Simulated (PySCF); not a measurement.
Isomerisation enthalpies of C4H11N

**The experiment to reproduce.**

CRC Handbook of Chemistry and Physics lists, for the gas at 298.15 K: enthalpy of formation of `CC(C)(C)N` -121 kJ/mol; enthalpy of formation of `CC(C)CN` (isobutylamine) -98.7 kJ/mol; enthalpy of formation of `CCCCN` (butylamine) -91.9 kJ/mol; enthalpy of formation of `CCNCC` -72.2 kJ/mol.

The results are set against them at the end.

Differences of these values give the isomerisation enthalpies. Geometries: PBE0-D3(BJ)/def2-SVP; runs in PySCF, gas phase, with a dispersion term only where the level names one. Total electronic energies (Eh):

| SMILES | PBE0-D3(BJ)/def2-SVP | B3LYP/def2-SVPD |
| --- | --- | --- |
| CC(C)(C)N | -213.39967 | -213.67105 |
| CC(C)CN | -213.39439 | -213.66617 |
| CCCCN | -213.39185 | -213.66551 |
| CCNCC | -213.38744 | -213.66003 |

Geometry of `CC(C)(C)N` (Å):
```
atom  x, y, z in Å
C1    -0.189    0.495   -1.349
C2    -0.097   -0.045    0.084
C3     0.783   -1.293    0.111
C4     0.494    1.025    1.001
N5    -1.403   -0.416    0.625
H6     0.800    0.768   -1.752
H7    -0.827    1.393   -1.386
H8    -0.629   -0.260   -2.022
H9     0.839   -1.697    1.132
H10    1.803   -1.071   -0.239
H11    0.369   -2.079   -0.543
H12    0.563    0.647    2.031
H13   -0.142    1.926    1.011
H14    1.497    1.329    0.665
H15   -2.024    0.392    0.607
H16   -1.837   -1.116    0.025
```

Geometry of `CC(C)CN` (Å):
```
atom  x, y, z in Å
C1    -0.9850    0.6506   -1.3271
C2    -0.3917    0.2839    0.0270
C3    -1.0617   -0.9463    0.6246
C4     1.1224    0.1005   -0.0789
N5     1.7275   -0.1518    1.2133
H6    -0.8235   -0.1602   -2.0575
H7    -2.0706    0.8183   -1.2555
H8    -0.5297    1.5653   -1.7389
H9    -0.5660    1.1352    0.7145
H10   -0.9669   -1.8077   -0.0584
H11   -0.5837   -1.2210    1.5752
H12   -2.1352   -0.7747    0.7993
H13    1.5437    0.9802   -0.6135
H14    1.3207   -0.7713   -0.7288
H15    2.7116   -0.3870    1.1132
H16    1.6882    0.6859    1.7913
```

Geometry of `CCCCN` (Å):
```
atom  x, y, z in Å
C1     2.3704   -0.2146    0.0497
C2     0.9325   -0.6985   -0.0512
C3    -0.0855    0.3358    0.4061
C4    -1.5270   -0.1272    0.2793
N5    -2.4434    0.8811    0.7753
H6     2.6281    0.0564    1.0861
H7     3.0837   -0.9851   -0.2803
H8     2.5352    0.6799   -0.5725
H9     0.8088   -1.6175    0.5490
H10    0.7132   -0.9920   -1.0933
H11    0.0979    0.6165    1.4574
H12    0.0487    1.2640   -0.1815
H13   -1.7094   -0.4343   -0.7749
H14   -1.6606   -1.0416    0.8843
H15   -2.3850    1.7188    0.1977
H16   -3.4056    0.5577    0.7035
```

Geometry of `CCNCC` (Å):
```
atom  x, y, z in Å
C1     2.4085   -0.2764   -0.4489
C2     0.9383   -0.5622   -0.6858
N3     0.1067    0.1256    0.2724
C4    -1.3102   -0.0974    0.1104
C5    -2.1131    0.6636    1.1470
H6     2.6921   -0.5474    0.5790
H7     3.0428   -0.8390   -1.1498
H8     2.6324    0.7945   -0.5876
H9     0.6767   -0.3177   -1.7420
H10    0.7523   -1.6462   -0.5807
H11    0.3038    1.1249    0.2456
H12   -1.4982   -1.1805    0.2215
H13   -1.6761    0.1637   -0.9103
H14   -1.7816    0.3967    2.1615
H15   -1.9864    1.7525    1.0278
H16   -3.1876    0.4452    1.0582
```

Zero-point and thermal terms are left out, so the computed numbers are electronic energies.

**Comparison with experiment**

Relative to `CC(C)(C)N`, the lowest by measurement, in kJ/mol (measured: enthalpies at 298.15 K; computed: electronic energies):

```
   SMILES  measured  PBE0-D3(BJ)/def2-SVP  B3LYP/def2-SVPD
CC(C)(C)N       0.0                   0.0              0.0
  CC(C)CN      22.3                  13.8             12.8
    CCCCN      29.1                  20.5             14.5
    CCNCC      48.8                  32.1             28.9
```

Measured values: -121 kJ/mol (298.15 K; CRC Handbook of Chemistry and Physics) for the first row; the others come from the same table. Mean unsigned miss over the other isomers: PBE0-D3(BJ)/def2-SVP 11.3, B3LYP/def2-SVPD 14.7 kJ/mol. One conformer stands for `CC(C)CN`, `CCCCN` and `CCNCC`, not necessarily the lowest, while the measurement averages over conformers. Where a level misses, the cause wasn't examined.

Wall times with 16 atoms in the input: PBE0-D3(BJ)/def2-SVP geometry optimisation (4 runs), 21 to 41 s each; TDDFT B3LYP/def2-SVPD (4 runs), 30 to 50 s each. They ran on one thread of Arm Neoverse V1 (where recorded). This isn't a like-for-like benchmark. Some hosts were shared, so the times are rough.
